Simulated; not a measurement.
Task: TaNO in space group P2_1/c (No. 14; Ta on 4e, N on 4e, O on 4e) is relaxed with the unnamed program at the r²SCAN level (PAW). What lattice parameters of the conventional cell result?

Result: a = 4.971 Å, b = 5.035 Å, c = 5.186 Å, β = 99.6°.

Task: Give the free coordinates with the occupied sites.

Result: In one choice of origin and axes:

```
atom  site  symmetry       x       y       z
----  ----  --------  ------  ------  ------
Ta      4e         1  0.2930  0.0453  0.2161
N       4e         1  0.5556  0.2560  0.0211
O       4e         1  0.0622  0.3258  0.3469
```

Task: Is it a metal or does it have a gap at this level?

Result: A gap of 2.34 eV, indirect.

Measured, for comparison: gap (eV) 2.50 [optical gap; temperature not stated; as given in Shiyou Chen, Lin-Wang Wang, Applied Physics Letters (2011), arXiv:1110.5603] against 2.34 (no spin–orbit coupling). The calculation is for a static lattice.

The workflow started from a Materials Project entry (that database holds measured and hypothetical structures alike); the Crystallography Open Database files this formula in space group No. 14, but the cells were not matched. Whether it is the stable phase at ambient conditions was not checked. The cell was relaxed with r²SCAN under the symmetry of its start; its stability against distortions is not shown here. No spin polarisation was allowed. Scalar-relativistic: spin–orbit coupling is off unless named, which matters more the heavier the elements.

Potentials: the later of the program's two PAW sets.
